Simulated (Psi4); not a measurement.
# TPSSh/6-31G(d) (spherical functions) run of C4H8 (cis-2-butene)

Aim: the energy change on altering one bond length of C4H8 (cis-2-butene) at TPSSh/6-31G* (spherical functions), from 2 runs. Input form: an ASE script.

The results are computed with Psi4 1.11.

2 further runs of the same task are left out: 2 set aside as unsound or not needed. Runs told in other sessions of the task aren't counted.

**What was measured.**

From NIST CCCBDB, for the gas: dipole moment 0.26 D.

The results are compared with them further down.

## 1. The molecule

The species is C4H8 (12 atoms), meant as a singlet with charge 0. SMILES: `C/C=C\C`. The coordinates come from a PBE0-D4/def2-TZVP relaxation.

Bond lengths: C1–C2 1.491 Å, C2–C3 1.330 Å, C3–C4 1.491 Å, C1–H5 1.095 Å, C1–H6 1.095 Å, C1–H7 1.090 Å, C2–H8 1.088 Å, C3–H9 1.088 Å, C4–H10 1.095 Å, C4–H11 1.090 Å, C4–H12 1.095 Å. Some angles: C1–C2–C3 127.6°, C2–C3–C4 127.6°, C1–C2–H8 115.2°, C3–C2–H8 117.2°, C2–C1–H5 110.7°, C2–C1–H6 110.7°, C2–C1–H7 112.9°, C2–C3–H9 117.2°, C4–C3–H9 115.2°, C3–C4–H10 110.7°.

## 2. A single-point energy at TPSSh/6-31G(d) (spherical functions)

Input file c4h8.xyz:

```xyz
12
C4H8
C     -1.021990     1.259800    -0.102080
C     -0.674530     0.097590     0.764880
C      0.275700    -0.810920     0.562050
C      1.227960    -0.891580    -0.582400
H     -2.064420     1.199680    -0.431230
H     -0.924520     2.199130     0.451770
H     -0.394570     1.329310    -0.990670
H     -1.277230    -0.006670     1.664540
H      0.382190    -1.593540     1.310170
H      1.119850    -1.844880    -1.109860
H      1.088360    -0.090460    -1.308280
H      2.263210    -0.847470    -0.228900
```

Input file run_ase.py:

```python
import numpy as np
from ase.calculators.psi4 import Psi4
from ase.io import read

atoms = read('c4h8.xyz')
calc = Psi4(atoms=atoms, method='tpssh', basis='6-31G*', memory='2200MB', num_threads=1, charge=0, multiplicity=1, label='calc', reference='rks')
calc.psi4.set_options({'puream': True, 'e_convergence': 1e-09, 'd_convergence': 1e-08, 'scf_type': 'pk', 'dft_radial_points': 99, 'dft_spherical_points': 590})
atoms.calc = calc

print(f'energy: {atoms.get_potential_energy():.6f} eV')
```

The run is started by

```console
$ python run_ase.py
```

calc.dat:

```text
[...]
  Running in c1 symmetry.
[...]
  Nuclear repulsion =  117.996749127981772
[...]
  Multiplicity = 1
[...]
  Nalpha       = 16
  Nbeta        = 16
[...]
    Number of basis functions: 72
[...]
   @RKS iter   1:  -156.87818538850789   -2.99941e-01   1.10244e-02 ADIIS/DIIS
[...]
   @RKS iter  11:  -157.23339518188652   -4.54747e-13   5.73047e-10 DIIS
[...]
    Orbital Energies [Eh]
    ---------------------
    Doubly Occupied:
       1A    -10.107263     2A    -10.106962     3A    -10.106907
       4A    -10.106499     5A     -0.770623     6A     -0.699850
       7A     -0.630719     8A     -0.503020     9A     -0.455371
      10A     -0.396090    11A     -0.389825    12A     -0.381029
      13A     -0.363706    14A     -0.338782    15A     -0.310058
      16A     -0.220679
[...]
  @RKS Final Energy:  -157.23339518188652
   => Energetics <=
    Nuclear Repulsion Energy =            117.9967491279817722
    One-Electron Energy =                -443.3137461567050650
    Two-Electron Energy =                 190.4669090860261633
    DFT Exchange-Correlation Energy =     -22.3833072391894028
    Empirical Dispersion Energy =           0.0000000000000000
    VV10 Nonlocal Energy =                  0.0000000000000000
    Total Energy =                       -157.2333951818865216
[...]
 Multipole Moments:
 ------------------------------------------------------------------------------------
     Multipole            Electronic (a.u.)      Nuclear  (a.u.)        Total (a.u.)
 ------------------------------------------------------------------------------------
 L = 1.  Multiply by 2.5417464519 to convert [e a0] to [Debye]
 Dipole X            :         -0.4474881            0.4644041            0.0169161
 Dipole Y            :         -0.8005414            0.8309975            0.0304561
 Dipole Z            :          1.4898203           -1.5469917           -0.0571713
 Magnitude           :                                                    0.0669499
[...]
```

The script printed:

```text
energy: -4278.538612 eV
```

Wall time 73 s (1 thread of Intel Xeon Platinum 8259CL at 2.50GHz (Skylake/Cascade Lake), shared host); peak memory 1.3 GiB.

## 3. The distorted shape, same level

Input file c4h8.xyz:

```xyz
12
C4H8
C     -1.005771     1.402821    -0.022947
C     -0.658311     0.240611     0.844013
C      0.291919    -0.667899     0.641183
C      1.244179    -0.748559    -0.503267
H     -2.048201     1.342701    -0.352097
H     -0.908301     2.342151     0.530903
H     -0.378351     1.472331    -0.911537
H     -1.261011     0.136351     1.743673
H      0.398409    -1.450519     1.389303
H      1.119850    -1.844880    -1.109860
H      1.104579     0.052561    -1.229147
H      2.279429    -0.704449    -0.149767
```

Input file run.py:

```python
import numpy as np
from ase.calculators.psi4 import Psi4
from ase.io import read

atoms = read('c4h8.xyz')
calc = Psi4(atoms=atoms, method='tpssh', basis='6-31G*', memory='2200MB', num_threads=1, charge=0, multiplicity=1, label='calc')
calc.psi4.set_options({'puream': True, 'e_convergence': 1e-09, 'd_convergence': 1e-08, 'scf_type': 'pk', 'dft_radial_points': 99, 'dft_spherical_points': 590})
atoms.calc = calc

print(f'energy: {atoms.get_potential_energy():.6f} eV')
```

The run is started by

```console
$ python run.py
```

calc.dat:

```text
[...]
  Running in c1 symmetry.
[...]
  Nuclear repulsion =  117.409394521326149
[...]
  Multiplicity = 1
[...]
  Nalpha       = 16
  Nbeta        = 16
[...]
    Number of basis functions: 72
[...]
   @RKS iter   1:  -156.86448948374502   -3.38446e-01   1.09899e-02 DIIS/ADIIS
[...]
   @RKS iter  11:  -157.22214163289877   -1.29603e-11   5.69070e-09 DIIS
[...]
    Orbital Energies [Eh]
    ---------------------
    Doubly Occupied:
       1A    -10.123575     2A    -10.109131     3A    -10.108407
       4A    -10.108145     5A     -0.771030     6A     -0.696796
       7A     -0.627808     8A     -0.502849     9A     -0.455278
      10A     -0.393621    11A     -0.391422    12A     -0.375076
      13A     -0.359099    14A     -0.336546    15A     -0.311660
      16A     -0.221336
[...]
  @RKS Final Energy:  -157.22214163289877
   => Energetics <=
    Nuclear Repulsion Energy =            117.4093945213261492
    One-Electron Energy =                -442.1401694615092310
    Two-Electron Energy =                 189.8440023888343546
    DFT Exchange-Correlation Energy =     -22.3353690815500165
    Empirical Dispersion Energy =           0.0000000000000000
    VV10 Nonlocal Energy =                  0.0000000000000000
    Total Energy =                       -157.2221416328987686
[...]
 Multipole Moments:
 ------------------------------------------------------------------------------------
     Multipole            Electronic (a.u.)      Nuclear  (a.u.)        Total (a.u.)
 ------------------------------------------------------------------------------------
 L = 1.  Multiply by 2.5417464519 to convert [e a0] to [Debye]
 Dipole X            :         -0.4471847            0.4513860            0.0042012
 Dipole Y            :         -0.6234164            0.7162020            0.0927857
 Dipole Z            :          1.5943285           -1.6105076           -0.0161791
 Magnitude           :                                                    0.0942793
[...]
```

Standard output:

```text
energy: -4278.232388 eV
```

Wall time 72 s (1 thread of Intel Xeon Platinum 8259CL at 2.50GHz (Skylake/Cascade Lake), shared host); peak memory 1.3 GiB.

## 4. Results

Level: TPSSh/6-31G* (spherical functions).

| quantity | value |
| --- | --- |
| first shape: total energy | -157.23340 Eh |
| first shape: dipole moment | 0.17 D |
| first shape: HOMO energy | -6.00 eV |
| first shape: LUMO energy | 0.77 eV |
| first shape: HOMO–LUMO gap | 6.77 eV |
| distorted shape: total energy | -157.22214 Eh |
| distorted shape: dipole moment | 0.24 D |
| distorted shape: HOMO energy | -6.02 eV |
| distorted shape: LUMO energy | 0.63 eV |
| distorted shape: HOMO–LUMO gap | 6.65 eV |
| energy change with the C4–H10 bond stretched from 1.095 to 1.259 Å | 0.306 eV |

In words: With the C4–H10 bond stretched from 1.095 to 1.259 Å the energy rises by 0.31 eV (7.1 kcal/mol). The first shape isn't relaxed at this level, so the change isn't measured from a minimum. Experiment gives 0.26 D for the dipole moment (NIST CCCBDB), so the computed value is 0.09 D (35 %) too low.
